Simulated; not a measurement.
**Computed properties of Bi**

Bi:
```
Bi
1.0
    2.24670     1.29713     3.83333
   -2.24670     1.29713     3.83333
    0.00000    -2.59427     3.83333
Bi
2
Direct
  0.23717   0.23717   0.23717
  0.76283   0.76283   0.76283
```

Space group R-3m (No. 166), A7 (α-As type); conventional cell a = b = 4.493 Å, c = 11.500 Å, α = β = 90.00°, γ = 120.00°.

Method: LDA (plane waves, PAW). Structure relaxed to zero pressure with the same functional. Other levels are named where they apply.

### Cell and energy

| Item | Result |
|---|---|
| Volume per atom | 33.51 Å³ |
| Density | 10.35 g/cm³ |

### Electronic structure

| Property | Value |
|---|---|
| Electronic character | no gap, with almost no states at the Fermi level (zero-gap or semimetallic) |
| Density of states at the Fermi level | 0.02 states/eV per atom (mean over ±0.08 eV) |

### Mechanics

| Item | Value |
|---|---|
| Bulk modulus (Birch–Murnaghan fit) | 41.3 GPa |
| Pressure derivative B′ | 6.6 |
| Elastic constants (relaxed ions, GPa) | C11 = 76.6, C12 = 34.4, C13 = 30.3, C14 = -6.5, C33 = 46.5, C44 = 11.7 |
| Mechanical stability | stable (all eigenvalues of C positive) |
| Hill bulk and shear moduli | 41.8 and 14.2 GPa |
| Young's modulus | 38.3 GPa |
| Poisson's ratio | 0.35 |
| Debye temperature from the elastic constants | 122 K |

### Phonons

| Item | Value |
|---|---|
| Highest zone-centre frequency | 11.9 meV |
| Zone-centre stability | no imaginary mode at Γ |

Measured values beside these (the calculation is for a static lattice, so differences also hold thermal and zero-point effects unless the basis says static lattice):

```tsv
quantity	measured	LDA	basis and source
V (Å³/atom)	35.13	33.51	static lattice; 0 K; as given in K. Lejaeghere, V. Van Speybroeck, G. Van Oost et al., Critical reviews in solid state and materials sciences (2013), arXiv:1204.2733
B₀ (GPa)	32.1	41.3	static lattice; 0 K; as given in K. Lejaeghere, V. Van Speybroeck, G. Van Oost et al., Critical reviews in solid state and materials sciences (2013), arXiv:1204.2733
C11 (GPa)	69.3	76.6	0 K or low temperature; 4 K; as given in B. Arnaud, S. Lebègue, G. Raffy, Physical review. B. (2016), arXiv:1602.08959
C12 (GPa)	24.5	34.4	0 K or low temperature; 4 K; as given in B. Arnaud, S. Lebègue, G. Raffy, Physical review. B. (2016), arXiv:1602.08959
C13 (GPa)	25.4	30.3	0 K or low temperature; 4 K; as given in B. Arnaud, S. Lebègue, G. Raffy, Physical review. B. (2016), arXiv:1602.08959
C33 (GPa)	40.4	46.5	0 K or low temperature; 4 K; as given in B. Arnaud, S. Lebègue, G. Raffy, Physical review. B. (2016), arXiv:1602.08959
C44 (GPa)	13.5	11.7	0 K or low temperature; 4 K; as given in B. Arnaud, S. Lebègue, G. Raffy, Physical review. B. (2016), arXiv:1602.08959
```

Symmetry was held in the LDA relaxation. As this level gives no gap, shear constants depend on the k-mesh and smearing (Fermi–Dirac, 0.1 eV here). As this level gives no gap, phonon frequencies hold no LO–TO term and depend on the k-mesh and smearing (Fermi–Dirac, 0.1 eV here). Axis ratios of metals converge slowly with the k-mesh, so a and c are less sure than the volume. Spin–orbit coupling is left out wherever it is not named.

Potentials: the earlier of the program's two PAW sets. The files were generated under PBE; for other functionals the program regenerates the frozen cores, and for LDA and PBEsol the local potential too.
